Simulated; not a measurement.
According to r²SCAN (plane waves, PAW), Zr in the hcp (Mg type) structure (P6_3/mmc) relaxes to a = 3.247 Å, c = 5.152 Å. Zr has 12 nearest neighbours from 3.19 Å (anticuboctahedral).

Electronic character: metallic (no gap). Gap from r²SCAN with spin–orbit coupling: none (metallic).

An equation-of-state fit gives a bulk modulus of 95.2 GPa. The relaxed-ion elastic constants in GPa are C11 = 146, C12 = 71.0, C13 = 62.8, C33 = 169, C44 = 31.5. The elastic constants imply a Debye temperature near 280 K. The highest mode at Γ lies at 4.45 THz.

Measured, for comparison: V (Å³/atom) 23.18 [static lattice; 0 K; as given in K. Lejaeghere, V. Van Speybroeck, G. Van Oost et al., Critical reviews in solid state and materials sciences (2013), arXiv:1204.2733] against 23.51; B₀ (GPa) 95.9 [static lattice; 0 K; sources disagree; as given in Vázquez-Parga, Fernández-Martínez, Viñes, J. Chem. Theory Comput. (2023), doi:10.1021/acs.jctc.3c00612] against 95.2; C11 (GPa) 155 [0 K or low temperature; 4 K; as given in Emmanuel Clouet, Physical Review B (2012), arXiv:1210.1082] against 146. The calculation is for a static lattice.

The cell was relaxed with r²SCAN under the symmetry of its start; of distortions, only those at the zone centre were tested. The run is not spin-polarised. As this level gives no gap, shear constants depend on the k-mesh and smearing (Fermi–Dirac, 0.1 eV here). As this level gives no gap, phonon frequencies hold no LO–TO term and depend on the k-mesh and smearing (Fermi–Dirac, 0.1 eV here). Axis ratios of metals converge slowly with the k-mesh, so a and c are less sure than the volume. Scalar-relativistic: spin–orbit coupling is off unless named, which matters more the heavier the elements.

Potentials: the later of the program's two PAW sets.
